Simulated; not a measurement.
# AlP (triplet): PBE, BLYP, r2SCAN, B97M-V, PBE0, B3LYP over vertical spin and charge gaps, def2-QZVPP, part 2 of 3

Gaussian basis; def2-QZVPP, all electrons in the functionals.

## Step 13: r2SCAN, charge 0, singlet

Contents of in.yaml:

```yaml
crystal:
  periodic: [false, false, false]
  atoms:
    - {symbol: Al, position_ang: [0.000000, 0.000000, 0.000000]}
    - {symbol: P, position_ang: [0.000000, 0.000000, 2.208000]}
basis:
  gaussian: {orbitals: "def2-QZVPP.json"}
magnetization: {spin_polarized: true, initial_magnetization: 0}
hamiltonian: {xc: {name: r2SCAN}}
```

Run with:

```
> dft run in.yaml --threads 2 --pin off --events-out ev --progress --plain --max-ram 24576MiB --backend cuda --devices 0, --max-vram 18GiB
```

Standard output (excerpt; [...] marks lines left out):

```text
Functional definition: r2SCAN
  name "r2SCAN"
  cite "Furness, Kaplan, Ning, Perdew & Sun, J. Phys. Chem. Lett. 11, 8208 (2020) doi:10.1021/acs.jpclett.0c02405"
  cite "Furness, Kaplan, Ning, Perdew & Sun, J. Phys. Chem. Lett. 11, 9248 (2020) doi:10.1021/acs.jpclett.0c03077"
  parent r2scan
[...]
688 factors; their error is unknown
[...]
mean field -15882.54677358 eV, -583.6728283522 hartree, gradient 1.3e-5 eV, S^2 1.031606; 18 other end points of the search recorded, 0 dependent functions left out
reference -15882.54679102 eV, -583.6728289933 hartree; 14, 14 occupied and 126, 126 virtual orbitals, 688 factors
Total energy: -15882.54679102 eV, -583.6728289933 hartree
```

It took 19 s on 1 × H100 (card shared with other runs) with 2 threads of AMD EPYC 7R13, shared host; peak host memory 0.8 GiB.

From the report: ⟨S²⟩ of the determinant 1.032 (pure singlet: 0.00). The determinant is far from a pure spin state, so its energy mixes those of several spin states (harmless only where they are near-degenerate, as at dissociation).

From charge 0, triplet: +2.3 kcal/mol.

## Step 14: r2SCAN, charge 0, quintet

in.yaml, as its differences from that of step 13:

```diff
@@ -7,3 +7,3 @@
   gaussian: {orbitals: "def2-QZVPP.json"}
-magnetization: {spin_polarized: true, initial_magnetization: 0}
+magnetization: {spin_polarized: true, initial_magnetization: 4}
 hamiltonian: {xc: {name: r2SCAN}}
```

Same command.

Standard output (excerpt; [...] marks lines left out):

```text
Functional definition: r2SCAN
  name "r2SCAN"
  cite "Furness, Kaplan, Ning, Perdew & Sun, J. Phys. Chem. Lett. 11, 8208 (2020) doi:10.1021/acs.jpclett.0c02405"
  cite "Furness, Kaplan, Ning, Perdew & Sun, J. Phys. Chem. Lett. 11, 9248 (2020) doi:10.1021/acs.jpclett.0c03077"
  parent r2scan
[...]
688 factors; their error is unknown
[...]
mean field -15880.52855415 eV, -583.5986601560 hartree, gradient 3.5e-5 eV, S^2 6.008685; 1 other end points of the search recorded, 0 dependent functions left out
reference -15880.52857369 eV, -583.5986608744 hartree; 16, 12 occupied and 124, 128 virtual orbitals, 688 factors
Total energy: -15880.52857369 eV, -583.5986608744 hartree
```

Wall time 6 s (1 × H100 (card shared with other runs) with 2 threads of AMD EPYC 7R13, shared host); peak host memory 0.79 GiB.

From the report: ⟨S²⟩ of the determinant 6.009 (pure quintet: 6.00).

From charge 0, triplet: +48.8 kcal/mol.

## Step 15: r2SCAN, charge 1, doublet

in.yaml, as its differences from that of step 14:

```diff
@@ -7,3 +7,4 @@
   gaussian: {orbitals: "def2-QZVPP.json"}
-magnetization: {spin_polarized: true, initial_magnetization: 4}
+total_charge: 1
+magnetization: {spin_polarized: true, initial_magnetization: 1}
 hamiltonian: {xc: {name: r2SCAN}}
```

Same command.

Standard output (excerpt; [...] marks lines left out):

```text
Functional definition: r2SCAN
  name "r2SCAN"
  cite "Furness, Kaplan, Ning, Perdew & Sun, J. Phys. Chem. Lett. 11, 8208 (2020) doi:10.1021/acs.jpclett.0c02405"
  cite "Furness, Kaplan, Ning, Perdew & Sun, J. Phys. Chem. Lett. 11, 9248 (2020) doi:10.1021/acs.jpclett.0c03077"
  parent r2scan
[...]
688 factors; their error is unknown
[...]
mean field -15874.60632333 eV, -583.3810221879 hartree, gradient 1.7e-5 eV, S^2 1.779365; 6 other end points of the search recorded, 0 dependent functions left out
reference -15874.60633787 eV, -583.3810227220 hartree; 14, 13 occupied and 126, 127 virtual orbitals, 688 factors
Total energy: -15874.60633787 eV, -583.3810227220 hartree
```

Run time: 14 s. Hardware: 1 × H100 (card shared with other runs) with 2 threads of AMD EPYC 7R13, shared host; peak host memory 0.81 GiB.

From the report: ⟨S²⟩ of the determinant 1.779 (pure doublet: 0.75). The determinant is far from a pure spin state, so its energy mixes those of several spin states (harmless only where they are near-degenerate, as at dissociation).

From charge 0, triplet: +185.4 kcal/mol.

## Step 16: r2SCAN, charge 1, quartet

in.yaml, as its differences from that of step 15:

```diff
@@ -8,3 +8,3 @@
 total_charge: 1
-magnetization: {spin_polarized: true, initial_magnetization: 1}
+magnetization: {spin_polarized: true, initial_magnetization: 3}
 hamiltonian: {xc: {name: r2SCAN}}
```

The command is unchanged.

Standard output (excerpt; [...] marks lines left out):

```text
Functional definition: r2SCAN
  name "r2SCAN"
  cite "Furness, Kaplan, Ning, Perdew & Sun, J. Phys. Chem. Lett. 11, 8208 (2020) doi:10.1021/acs.jpclett.0c02405"
  cite "Furness, Kaplan, Ning, Perdew & Sun, J. Phys. Chem. Lett. 11, 9248 (2020) doi:10.1021/acs.jpclett.0c03077"
  parent r2scan
[...]
688 factors; their error is unknown
[...]
mean field -15874.81003667 eV, -583.3885085148 hartree, gradient 4.1e-5 eV, S^2 3.758960; 0 other end points of the search recorded, 0 dependent functions left out
reference -15874.81005120 eV, -583.3885090487 hartree; 15, 12 occupied and 125, 128 virtual orbitals, 688 factors
Total energy: -15874.81005120 eV, -583.3885090487 hartree
```

Wall time 3.3 s (1 × H100 (card shared with other runs) with 2 threads of AMD EPYC 7R13, shared host); peak host memory 0.79 GiB.

From the report: ⟨S²⟩ of the determinant 3.759 (pure quartet: 3.75).

From charge 0, triplet: +180.7 kcal/mol.

## Step 17: B97M-V, charge 0, triplet

Contents of in.yaml:

```yaml
crystal:
  periodic: [false, false, false]
  atoms:
    - {symbol: Al, position_ang: [0.000000, 0.000000, 0.000000]}
    - {symbol: P, position_ang: [0.000000, 0.000000, 2.208000]}
basis:
  gaussian: {orbitals: "def2-QZVPP.json"}
magnetization: {spin_polarized: true, initial_magnetization: 2}
hamiltonian: {xc: {name: B97M-V}}
```

Launched as before.

Standard output (excerpt; [...] marks lines left out):

```text
Functional definition: B97M-V
  name "B97M-V"
  cite "Mardirossian & Head-Gordon, J. Chem. Phys. 142, 074111 (2015) doi:10.1063/1.4907719"
  cite "Becke, J. Chem. Phys. 107, 8554 (1997) doi:10.1063/1.475007"
  cite "Vydrov & Van Voorhis, J. Chem. Phys. 133, 244103 (2010) doi:10.1063/1.3521275"
  # Of w^i u^j: cxij and so on, Table III.
[...]
  gx(w, u) = cx00 + cx01*u + cx02*u^2 + (cx10 + cx11*u)*w
[...]
  gos(w, u) = cos00 + cos01*u + cos03*u^3 + cos10*w + cos32*w^3*u^2
[...]
      + integral(e_c_pw_mod_opposite_spin*gos(b97_w_opposite, b97_u_opposite)) + vv10(b, c)
688 factors; their error is unknown
[...]
mean field -15880.04305284 eV, -583.5808183122 hartree, gradient 5.2e-6 eV, S^2 2.011634; 6 other end points of the search recorded, 0 dependent functions left out
reference -15880.04310213 eV, -583.5808201233 hartree; 15, 13 occupied and 125, 127 virtual orbitals, 688 factors
Total energy: -15880.04310213 eV, -583.5808201233 hartree
```

It took 8 s on 1 × H100 (card shared with other runs) with 2 threads of AMD EPYC 7R13, shared host; peak host memory 0.84 GiB.

From the report: ⟨S²⟩ of the determinant 2.012 (pure triplet: 2.00).

## Step 18: B97M-V, charge 0, singlet

in.yaml, as its differences from that of step 17:

```diff
@@ -7,3 +7,3 @@
   gaussian: {orbitals: "def2-QZVPP.json"}
-magnetization: {spin_polarized: true, initial_magnetization: 2}
+magnetization: {spin_polarized: true, initial_magnetization: 0}
 hamiltonian: {xc: {name: B97M-V}}
```

The command is unchanged.

Standard output (excerpt; [...] marks lines left out):

```text
Functional definition: B97M-V
  name "B97M-V"
  cite "Mardirossian & Head-Gordon, J. Chem. Phys. 142, 074111 (2015) doi:10.1063/1.4907719"
  cite "Becke, J. Chem. Phys. 107, 8554 (1997) doi:10.1063/1.475007"
  cite "Vydrov & Van Voorhis, J. Chem. Phys. 133, 244103 (2010) doi:10.1063/1.3521275"
  # Of w^i u^j: cxij and so on, Table III.
[...]
  gx(w, u) = cx00 + cx01*u + cx02*u^2 + (cx10 + cx11*u)*w
[...]
  gos(w, u) = cos00 + cos01*u + cos03*u^3 + cos10*w + cos32*w^3*u^2
[...]
      + integral(e_c_pw_mod_opposite_spin*gos(b97_w_opposite, b97_u_opposite)) + vv10(b, c)
688 factors; their error is unknown
[...]
mean field -15879.87220496 eV, -583.5745397682 hartree, gradient 8.4e-6 eV, S^2 1.015478; 16 other end points of the search recorded, 0 dependent functions left out
reference -15879.87225363 eV, -583.5745415570 hartree; 14, 14 occupied and 126, 126 virtual orbitals, 688 factors
Total energy: -15879.87225363 eV, -583.5745415570 hartree
```

It took 18 s on 1 × H100 (card shared with other runs) with 2 threads of AMD EPYC 7R13, shared host; peak host memory 0.88 GiB.

From the report: ⟨S²⟩ of the determinant 1.015 (pure singlet: 0.00). The determinant is far from a pure spin state, so its energy mixes those of several spin states (harmless only where they are near-degenerate, as at dissociation).

From charge 0, triplet: +3.9 kcal/mol.

## Step 19: B97M-V, charge 0, quintet

in.yaml, as its differences from that of step 18:

```diff
@@ -7,3 +7,3 @@
   gaussian: {orbitals: "def2-QZVPP.json"}
-magnetization: {spin_polarized: true, initial_magnetization: 0}
+magnetization: {spin_polarized: true, initial_magnetization: 4}
 hamiltonian: {xc: {name: B97M-V}}
```

Same command.

Standard output (excerpt; [...] marks lines left out):

```text
Functional definition: B97M-V
  name "B97M-V"
  cite "Mardirossian & Head-Gordon, J. Chem. Phys. 142, 074111 (2015) doi:10.1063/1.4907719"
  cite "Becke, J. Chem. Phys. 107, 8554 (1997) doi:10.1063/1.475007"
  cite "Vydrov & Van Voorhis, J. Chem. Phys. 133, 244103 (2010) doi:10.1063/1.3521275"
  # Of w^i u^j: cxij and so on, Table III.
[...]
  gx(w, u) = cx00 + cx01*u + cx02*u^2 + (cx10 + cx11*u)*w
[...]
  gos(w, u) = cos00 + cos01*u + cos03*u^3 + cos10*w + cos32*w^3*u^2
[...]
      + integral(e_c_pw_mod_opposite_spin*gos(b97_w_opposite, b97_u_opposite)) + vv10(b, c)
688 factors; their error is unknown
[...]
mean field -15877.72825954 eV, -583.4957512274 hartree, gradient 1.2e-5 eV, S^2 6.006728; 1 other end points of the search recorded, 0 dependent functions left out
reference -15877.72831320 eV, -583.4957531992 hartree; 16, 12 occupied and 124, 128 virtual orbitals, 688 factors
Total energy: -15877.72831320 eV, -583.4957531992 hartree
```

Wall time 6.5 s (1 × H100 (card shared with other runs) with 2 threads of AMD EPYC 7R13, shared host); peak host memory 0.83 GiB.

From the report: ⟨S²⟩ of the determinant 6.007 (pure quintet: 6.00).

From charge 0, triplet: +53.4 kcal/mol.

## Step 20: B97M-V, charge 1, doublet

in.yaml, as its differences from that of step 19:

```diff
@@ -7,3 +7,4 @@
   gaussian: {orbitals: "def2-QZVPP.json"}
-magnetization: {spin_polarized: true, initial_magnetization: 4}
+total_charge: 1
+magnetization: {spin_polarized: true, initial_magnetization: 1}
 hamiltonian: {xc: {name: B97M-V}}
```

The command is unchanged.

Standard output (excerpt; [...] marks lines left out):

```text
Functional definition: B97M-V
  name "B97M-V"
  cite "Mardirossian & Head-Gordon, J. Chem. Phys. 142, 074111 (2015) doi:10.1063/1.4907719"
  cite "Becke, J. Chem. Phys. 107, 8554 (1997) doi:10.1063/1.475007"
  cite "Vydrov & Van Voorhis, J. Chem. Phys. 133, 244103 (2010) doi:10.1063/1.3521275"
  # Of w^i u^j: cxij and so on, Table III.
[...]
  gx(w, u) = cx00 + cx01*u + cx02*u^2 + (cx10 + cx11*u)*w
[...]
  gos(w, u) = cos00 + cos01*u + cos03*u^3 + cos10*w + cos32*w^3*u^2
[...]
      + integral(e_c_pw_mod_opposite_spin*gos(b97_w_opposite, b97_u_opposite)) + vv10(b, c)
688 factors; their error is unknown
[...]
mean field -15871.91989695 eV, -583.2822978392 hartree, gradient 1.3e-5 eV, S^2 1.762287; 10 other end points of the search recorded, 0 dependent functions left out
reference -15871.91995103 eV, -583.2822998268 hartree; 14, 13 occupied and 126, 127 virtual orbitals, 688 factors
Total energy: -15871.91995103 eV, -583.2822998268 hartree
```

Wall time 17 s (1 × H100 (card shared with other runs) with 2 threads of AMD EPYC 7R13, shared host); peak host memory 0.87 GiB.

From the report: ⟨S²⟩ of the determinant 1.762 (pure doublet: 0.75). The determinant is far from a pure spin state, so its energy mixes those of several spin states (harmless only where they are near-degenerate, as at dissociation).

From charge 0, triplet: +187.3 kcal/mol.

## Step 21: B97M-V, charge 1, quartet

in.yaml, as its differences from that of step 20:

```diff
@@ -8,3 +8,3 @@
 total_charge: 1
-magnetization: {spin_polarized: true, initial_magnetization: 1}
+magnetization: {spin_polarized: true, initial_magnetization: 3}
 hamiltonian: {xc: {name: B97M-V}}
```

The command is unchanged.

Standard output (excerpt; [...] marks lines left out):

```text
Functional definition: B97M-V
  name "B97M-V"
  cite "Mardirossian & Head-Gordon, J. Chem. Phys. 142, 074111 (2015) doi:10.1063/1.4907719"
  cite "Becke, J. Chem. Phys. 107, 8554 (1997) doi:10.1063/1.475007"
  cite "Vydrov & Van Voorhis, J. Chem. Phys. 133, 244103 (2010) doi:10.1063/1.3521275"
  # Of w^i u^j: cxij and so on, Table III.
[...]
  gx(w, u) = cx00 + cx01*u + cx02*u^2 + (cx10 + cx11*u)*w
[...]
  gos(w, u) = cos00 + cos01*u + cos03*u^3 + cos10*w + cos32*w^3*u^2
[...]
      + integral(e_c_pw_mod_opposite_spin*gos(b97_w_opposite, b97_u_opposite)) + vv10(b, c)
688 factors; their error is unknown
[...]
mean field -15872.23514511 eV, -583.2938829954 hartree, gradient 2.0e-5 eV, S^2 3.755511; 0 other end points of the search recorded, 0 dependent functions left out
reference -15872.23520051 eV, -583.2938850313 hartree; 15, 12 occupied and 125, 128 virtual orbitals, 688 factors
Total energy: -15872.23520051 eV, -583.2938850313 hartree
```

Wall time 2.9 s (1 × H100 (card shared with other runs) with 2 threads of AMD EPYC 7R13, shared host); peak host memory 0.83 GiB.

From the report: ⟨S²⟩ of the determinant 3.756 (pure quartet: 3.75).

From charge 0, triplet: +180.1 kcal/mol.

## Step 22: PBE0, charge 0, triplet

Contents of in.yaml:

```yaml
crystal:
  periodic: [false, false, false]
  atoms:
    - {symbol: Al, position_ang: [0.000000, 0.000000, 0.000000]}
    - {symbol: P, position_ang: [0.000000, 0.000000, 2.208000]}
basis:
  gaussian: {orbitals: "def2-QZVPP.json"}
magnetization: {spin_polarized: true, initial_magnetization: 2}
hamiltonian: {xc: {name: PBE0}}
output: {orbitals: {seedname: orbitals}}
```

Same command.

Standard output (excerpt; [...] marks lines left out):

```text
Functional definition: PBE0
  name "PBE0"
  cite "Adamo & Barone, J. Chem. Phys. 110, 6158 (1999) doi:10.1063/1.478522"
  cite "Perdew, Burke & Ernzerhof, Phys. Rev. Lett. 77, 3865 (1996) doi:10.1103/PhysRevLett.77.3865"
  parent pbe
[...]
775 factors; their error is unknown
[...]
mean field -15877.48638205 eV, -583.4868623934 hartree, gradient 9.6e-6 eV, S^2 2.013713; 1 other end points of the search recorded, 0 dependent functions left out
reference -15877.48640742 eV, -583.4868633257 hartree; 15, 13 occupied and 125, 127 virtual orbitals, 775 factors
Total energy: -15877.48640742 eV, -583.4868633257 hartree
```

Run time: 11 s. Hardware: 1 × H100 (card shared with other runs) with 2 threads of AMD EPYC 7R13, shared host; peak host memory 0.81 GiB.

From the report: ⟨S²⟩ of the determinant 2.014 (pure triplet: 2.00).

(Part 2 of 3 ends here.)
